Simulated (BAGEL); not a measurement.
**N2O (nitrous oxide) at HF/6-31G(d) (density fitting with qzvpp-jkfit, spherical functions)**

What is the vertical ionisation energy of N2O (nitrous oxide) at HF/6-31G* (density fitting with qzvpp-jkfit, spherical functions)? 

The calculation is run with BAGEL 1.2.2.

**Measured values to compare with.**

NIST CCCBDB quotes, for the gas: dipole moment 0.17 D.

The runs below are set against these values where they give the same quantity.

## 1. The structure to begin with

The species is N2O (3 atoms), meant as a singlet with charge 0. As SMILES, `N#[N+][O-]`. Geometry: relaxed at PBE0-D4/def2-TZVP.

Bond lengths: N1–N2 1.118 Å, N2–O3 1.174 Å. Angles: N1–N2–O3 180.0°.

## 2. The energy at HF/6-31G(d) (density fitting with qzvpp-jkfit, spherical functions)

File hf.json:

```json
{ "bagel" : [

{
  "title" : "molecule",
  "basis" : "6-31gs.json",
  "df_basis" : "qzvpp-jkfit",
  "angstrom" : "true",
  "geometry" : [
    { "atom" : "N", "xyz" : [   -0.511700,    1.001300,   -0.167900 ] },
    { "atom" : "N", "xyz" : [   -0.008400,    0.016500,   -0.002800 ] },
    { "atom" : "O", "xyz" : [    0.520100,   -1.017800,    0.170700 ] }
  ]
},
{
  "title" : "hf"
},
{
  "title" : "print",
  "file" : "orbitals.molden",
  "orbitals" : "true"
}

]}
```

The basis set 6-31G* is read from a file made from the Basis Set Exchange's data (not shown).

Run with:

```sh
$ BAGEL_NUM_THREADS=1 BAGEL hf.json > hf.out
```

Output:

```text
* using 1 threads per process

  ===============================================================
  ===============================================================

  *** Geometry ***

  { "atom" : "N", "xyz" : [     -0.966973,      1.892183,     -0.317285 ] },
  { "atom" : "N", "xyz" : [     -0.015874,      0.031180,     -0.005291 ] },
  { "atom" : "O", "xyz" : [      0.982847,     -1.923363,      0.322576 ] },

  Number of auxiliary basis functions:      231

  Since a DF basis is specified, we compute 2- and 3-index integrals:
    o Being stored without compression. Storage requirement is 0.003 GB

  Number of basis functions:       42
  Number of electrons      :       22

    * METHOD: MOLECULE                             0.04

  *** RHF ***

  === Nuclear Repulsion ===
    61.3478617300

      * DIIS with orbital gradients will be used.

  === RHF iteration (6-31gs.json) ===
      0       -183.60328451          0.02474335           0.01
      1       -183.64687874          0.01770642           0.01
      2       -183.67600209          0.00237892           0.01
      3       -183.67701128          0.00052626           0.01
      4       -183.67707188          0.00017253           0.01
      5       -183.67708154          0.00010925           0.01
      6       -183.67708279          0.00004478           0.01
      7       -183.67708317          0.00001491           0.01
      8       -183.67708319          0.00000680           0.01
      9       -183.67708320          0.00000112           0.01
     10       -183.67708320          0.00000036           0.01
     11       -183.67708320          0.00000015           0.01
     12       -183.67708320          0.00000009           0.01
     13       -183.67708320          0.00000002           0.01
     14       -183.67708320          0.00000001           0.01
     15       -183.67708320          0.00000001           0.01
    * SCF iteration converged.

    * Permanent dipole moment:
           (    0.099439,    -0.194664,     0.032684) a.u.

    * METHOD: HF                                   0.14

    * METHOD: PRINT                                0.01

  ===============================================================
```

Run time: 0.32 s. Hardware: 1 thread of Arm Neoverse V1, shared host.

## 3. The doublet cation, same level

File input.json:

```json
{ "bagel" : [

{
  "title" : "molecule",
  "basis" : "6-31gs.json",
  "df_basis" : "qzvpp-jkfit",
  "angstrom" : true,
  "geometry" : [
    { "atom" : "N", "xyz" : [   -0.511700,    1.001300,   -0.167900 ] },
    { "atom" : "N", "xyz" : [   -0.008400,    0.016500,   -0.002800 ] },
    { "atom" : "O", "xyz" : [    0.520100,   -1.017800,    0.170700 ] }
  ]
},
{ "title" : "uhf", "charge" : 1, "nopen" : 1 },
{ "title" : "print", "file" : "orbitals.molden", "orbitals" : true }

]}
```

The basis set 6-31G* is read from a file made from the Basis Set Exchange's data (not shown).

Run with:

```sh
$ BAGEL_NUM_THREADS=1 BAGEL input.json > input.out
```

Output:

```text
* using 1 threads per process

  ===============================================================
  ===============================================================

  *** Geometry ***

  { "atom" : "N", "xyz" : [     -0.966973,      1.892183,     -0.317285 ] },
  { "atom" : "N", "xyz" : [     -0.015874,      0.031180,     -0.005291 ] },
  { "atom" : "O", "xyz" : [      0.982847,     -1.923363,      0.322576 ] },

  Number of auxiliary basis functions:      231

  Since a DF basis is specified, we compute 2- and 3-index integrals:
    o Being stored without compression. Storage requirement is 0.003 GB

  Number of basis functions:       42
  Number of electrons      :       22

    * METHOD: MOLECULE                             0.04

  *** Open-shell HF ***

  === Nuclear Repulsion ===
    61.3478617300

      * DIIS with orbital gradients will be used.

  === UHF iteration (6-31gs.json) ===
      0       -183.15836865          0.05121202           0.01
      1       -183.22179102          0.03219535           0.01
      2       -183.24274970          0.02393763           0.01
      3       -183.25907749          0.00375275           0.01
      4       -183.26373772          0.00209894           0.01
      5       -183.26505214          0.00133222           0.01
      6       -183.26566647          0.00052566           0.01
      7       -183.26585304          0.00029726           0.01
      8       -183.26600451          0.00018301           0.01
      9       -183.26615995          0.00011280           0.01
     10       -183.26627868          0.00006723           0.01
     11       -183.26639770          0.00003891           0.01
     12       -183.26647714          0.00002917           0.01
     13       -183.26654329          0.00002389           0.01
     14       -183.26659625          0.00001998           0.01
     15       -183.26662769          0.00001590           0.01
     16       -183.26665504          0.00000821           0.01
     17       -183.26665550          0.00000450           0.01
     18       -183.26665569          0.00000394           0.01
     19       -183.26665619          0.00000250           0.01
     20       -183.26665618          0.00000090           0.01
     21       -183.26665619          0.00000039           0.01
     22       -183.26665618          0.00000021           0.01
     23       -183.26665619          0.00000016           0.01
     24       -183.26665619          0.00000015           0.01
     25       -183.26665619          0.00000008           0.01
     26       -183.26665620          0.00000003           0.01
     27       -183.26665620          0.00000001           0.01
     28       -183.26665620          0.00000000           0.01
    * SCF iteration converged.

    * S^2 (UHF) is 0.9468

    * Permanent dipole moment:
           (    0.043877,    -0.085905,     0.014429) a.u.

    * METHOD: UHF                                  0.35

    * METHOD: PRINT                                0.01

  ===============================================================
```

Wall time 0.52 s (1 thread of Arm Neoverse V1, shared host).

## 4. Summary of results

At HF/6-31G* (density fitting with qzvpp-jkfit, spherical functions):

| quantity | value |
| --- | --- |
| singlet N2O: total energy | -183.67708 Eh |
| singlet N2O: dipole moment | 0.56 D |
| singlet N2O: HOMO energy | -13.29 eV |
| singlet N2O: LUMO energy | 4.51 eV |
| singlet N2O: HOMO–LUMO gap | 17.80 eV |
| doublet cation: total energy | -183.26666 Eh |
| doublet cation: ⟨S²⟩ | 0.947 |
| vertical ionisation energy (to the doublet cation) | 11.168 eV |

In words: The vertical ionisation energy comes to 11.17 eV (258 kcal/mol). The negative HOMO energy of the first species, 13.29 eV, lies 2.12 eV above that difference. At HF/6-31G*: The measured dipole moment is 0.17 D (NIST CCCBDB); the computed value is 0.39 D (230 %) too high. ⟨S²⟩ (doublet cation) is 0.95 where a pure doublet has 0.75: the reference is spin-contaminated.
